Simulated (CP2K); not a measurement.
# PBE/TZV2P-MOLOPT-PBE-GTH (core potential) run of SiS (SMILES [Si-]#[S+])

Aim: the vertical ionisation energy of SiS at PBE/TZV2P-MOLOPT-PBE-GTH (core potential), from 2 runs. 

The calculation is run with CP2K 2026.2.

2 further runs of the same task are left out: 2 that didn't finish.

**The experiment to reproduce.**

From NIST CCCBDB, for the gas: dipole moment 1.73 D.

The results are compared with them further down.

## Step 1: The structure to begin with

The species is SiS (2 atoms), meant as a singlet with charge 0. As SMILES, `[Si-]#[S+]`. The bond length is the measured one.

Bond lengths: Si1–S2 1.929 Å.

## Step 2: A single-point energy at PBE/TZV2P-MOLOPT-PBE-GTH (core potential)

Input file qs.inp:

```
&force_eval
   method QS
   &dft
      basis_set_file_name BASIS_MOLOPT_UZH
      potential_file_name POTENTIAL_UZH
      &qs
         method GPW
         eps_default 1.0E-10
      &end qs
      &mgrid
         cutoff 400
         rel_cutoff 50
         ngrids 4
      &end mgrid
      &poisson
         periodic NONE
         poisson_solver MULTIPOLE
      &end poisson
      &scf
         scf_guess ATOMIC
         eps_scf 1.0E-06
         max_scf 150
         added_mos 3
         &diagonalization
            algorithm STANDARD
         &end diagonalization
         &mixing
            method BROYDEN_MIXING
            alpha 0.3
            nbuffer 4
         &end mixing
      &end scf
      &xc
         &xc_functional PBE
         &end xc_functional
      &end xc
      &print
         &moments
            periodic F
            reference COM
            max_moment 1
         &end moments
         &mo ON
            energies T
            occupation_numbers T
            ndigits 6
            &each
               qs_scf 0
            &end each
            add_last NUMERIC
         &end mo
         &hirshfeld OFF
         &end hirshfeld
      &end print
   &end dft
   &subsys
      &cell
         abc 7 7 8.9
         periodic NONE
      &end cell
      &coord
         Si     0.000000     0.000000     0.000000
         S      0.000000     0.000000     1.929321
      &end coord
      &topology
         &center_coordinates
         &end center_coordinates
      &end topology
      &kind Si
         basis_set TZV2P-MOLOPT-PBE-GTH-q4
         potential GTH-PBE-q4
      &end kind
      &kind S
         basis_set TZV2P-MOLOPT-PBE-GTH-q6
         potential GTH-PBE-q6
      &end kind
   &end subsys
&end force_eval
&global
   project_name qs
   run_type ENERGY
   print_level MEDIUM
&end global
```

Started as:

```sh
OMP_NUM_THREADS=1 cp2k.psmp -i qs.inp -o qs.out
```

The log of the run:

```text
CP2K| version string:                                       CP2K version 2026.2
[...]
 GLOBAL| Method name                                                        CP2K
[...]
 GLOBAL| Run type                                                         ENERGY
[...]
 DFT| Spin restricted Kohn-Sham (RKS) calculation                            RKS
 DFT| Multiplicity                                                             1
[...]
 DFT| Charge                                                                   0
[...]
 FUNCTIONAL| PBE:
 QS| Method:                                                                 GPW
[...]
 QS| Density cutoff [a.u.]:                                                200.0
[...]
 QS| Relative density cutoff [a.u.]:                                        25.0
[...]
                             - Atoms:                                          2
[...]
                             - Spherical basis functions:                     58
[...]
 Number of electrons:                                                         10
[...]
     1 NoMix/Diag. 0.30E+00    0.4     0.55499547       -13.9934695257 -1.40E+01
[...]
    18 Broy./Diag. 0.30E+00    0.5     0.00000058       -14.1080914800 -6.48E-06
  *** SCF run converged in    18 steps ***
[...]
  Overlap energy of the core charge distribution:               0.00000001354872
  Self energy of the core charge distribution:                -34.43133276229041
  Core Hamiltonian energy:                                      7.39510559229533
  Hartree energy:                                              16.24607215886638
  Exchange-correlation energy:                                 -3.31793648243100
  Total energy:                                               -14.10809148001099
[...]
                     Mulliken Population Analysis
 #  Atom  Element  Kind  Atomic population                           Net charge
       1     Si       1          3.720270                              0.279730
       2     S        2          6.279730                             -0.279730
 # Total charge                             10.000000                 -0.000000
[...]
  Dipole moment [Debye]
    X=  0.9696332E-12 Y=  0.9678839E-12 Z= -0.1395164E+01  Total=      1.3951635
 ENERGY| Total FORCE_EVAL ( QS ) energy [hartree]            -14.108091480010987
[...]
```

It took 9.9 s on 1 thread of Arm Neoverse V2, shared host; peak memory 0.61 GiB.

## Step 3: The doublet cation at the same level

Input file molecule.xyz:

```xyz
2

Si     0.000000     0.000000     0.000000
S      0.000000     0.000000     1.929321
```

Input file qs.inp:

```
&GLOBAL
  PROJECT_NAME qs
  RUN_TYPE ENERGY
  PRINT_LEVEL MEDIUM
&END GLOBAL
&FORCE_EVAL
  METHOD QUICKSTEP
  &DFT
    BASIS_SET_FILE_NAME BASIS_MOLOPT_UZH
    POTENTIAL_FILE_NAME POTENTIAL_UZH
    CHARGE 1
    MULTIPLICITY 2
    LSD T
    &QS
      METHOD GPW
      EPS_DEFAULT 1.0E-10
    &END QS
    &MGRID
      CUTOFF 400
      REL_CUTOFF 50
      NGRIDS 4
    &END MGRID
    &POISSON
      PERIODIC NONE
      POISSON_SOLVER MULTIPOLE
    &END POISSON
    ! self-consistent field
    &SCF
      SCF_GUESS ATOMIC
      EPS_SCF 1.0E-06
      MAX_SCF 40
      &OT
        MINIMIZER CG
        PRECONDITIONER FULL_SINGLE_INVERSE
      &END OT
      &OUTER_SCF
        EPS_SCF 1.0E-06
        MAX_SCF 8
      &END OUTER_SCF
    &END SCF
    ! exchange and correlation
    &XC
      &XC_FUNCTIONAL PBE
      &END XC_FUNCTIONAL
    &END XC
    &PRINT
      &MOMENTS
        PERIODIC F
        REFERENCE COM
        MAX_MOMENT 1
      &END MOMENTS
      &MO_CUBES
        NLUMO 5
        NHOMO -1
        WRITE_CUBE F
      &END MO_CUBES
      &HIRSHFELD OFF
      &END HIRSHFELD
    &END PRINT
  &END DFT
  &SUBSYS
    &CELL
      ABC 7 7 8.9
      PERIODIC NONE
    &END CELL
    &TOPOLOGY
      COORD_FILE_NAME molecule.xyz
      COORD_FILE_FORMAT XYZ
      &CENTER_COORDINATES
      &END CENTER_COORDINATES
    &END TOPOLOGY
    &KIND Si
      BASIS_SET TZV2P-MOLOPT-PBE-GTH-q4
      POTENTIAL GTH-PBE-q4
    &END KIND
    &KIND S
      BASIS_SET TZV2P-MOLOPT-PBE-GTH-q6
      POTENTIAL GTH-PBE-q6
    &END KIND
  &END SUBSYS
&END FORCE_EVAL
```

Started as:

```sh
OMP_NUM_THREADS=1 cp2k.psmp qs.inp > qs.out
```

The log of the run:

```text
CP2K| version string:                                       CP2K version 2026.2
[...]
 GLOBAL| Method name                                                        CP2K
[...]
 GLOBAL| Run type                                                         ENERGY
[...]
 DFT| Spin unrestricted (spin-polarized) Kohn-Sham calculation               UKS
 DFT| Multiplicity                                                             2
[...]
 DFT| Charge                                                                   1
[...]
 FUNCTIONAL| PBE:
 QS| Method:                                                                 GPW
[...]
 QS| Density cutoff [a.u.]:                                                200.0
[...]
 QS| Relative density cutoff [a.u.]:                                        25.0
[...]
                             - Atoms:                                          2
[...]
                             - Spherical basis functions:                     58
[...]
 Number of electrons:                                                          5
[...]
     1 OT CG       0.80E-01    0.7     0.13041335       -12.7748101647 -1.28E+01
[...]
    13 OT CG       0.49E+00    0.8     0.00000099       -13.7347580928 -2.08E-10
  *** SCF run converged in    13 steps ***
[...]
  Overlap energy of the core charge distribution:               0.00000001354872
  Self energy of the core charge distribution:                -34.43133276229041
  Core Hamiltonian energy:                                      7.11752026983864
  Hartree energy:                                              16.62043732667417
  Exchange-correlation energy:                                 -3.04138294057820
  Total energy:                                               -13.73475809280708
[...]
                     Mulliken Population Analysis
 #  Atom  Element  Kind  Atomic population (alpha,beta) Net charge  Spin moment
       1     Si       1         1.897644     1.263221     0.839135     0.634423
       2     S        2         3.102356     2.736779     0.160865     0.365577
 # Total charge and spin        5.000000     4.000000     1.000000     1.000000
[...]
  Dipole moment [Debye]
    X= -0.8976761E-05 Y= -0.9080834E-09 Z= -0.3417490E+01  Total=      3.4174896
[...]
 HOMO - LUMO gap [eV] :    0.548192
 ENERGY| Total FORCE_EVAL ( QS ) energy [hartree]            -13.734758092807084
[...]
```

It took 67 s on 1 thread of Arm Neoverse V2, shared host; peak memory 0.54 GiB.

## Step 4: Outcome

At PBE/TZV2P-MOLOPT-PBE-GTH (core potential):

```
                                          quantity         value
                         singlet SiS: total energy  -14.10809 Eh
                        singlet SiS: dipole moment        1.40 D
                          singlet SiS: HOMO energy      -6.75 eV
                          singlet SiS: LUMO energy      -2.90 eV
                        singlet SiS: HOMO–LUMO gap       3.85 eV
                      doublet cation: total energy  -13.73476 Eh
doublet cation: HOMO energy (highest over α and β)     -14.04 eV
 doublet cation: LUMO energy (lowest over α and β)     -13.49 eV
                              doublet cation: ⟨S²⟩         0.758
vertical ionisation energy (to the doublet cation)     10.159 eV
```

Removing an electron at fixed nuclei costs 10.16 eV (234 kcal/mol). −ε(HOMO) before ionisation, 6.75 eV, is 3.41 eV below this ionisation energy. At PBE/TZV2P-MOLOPT-PBE-GTH: The measured dipole moment is 1.73 D (NIST CCCBDB); the computed value is 0.33 D (19 %) too low.
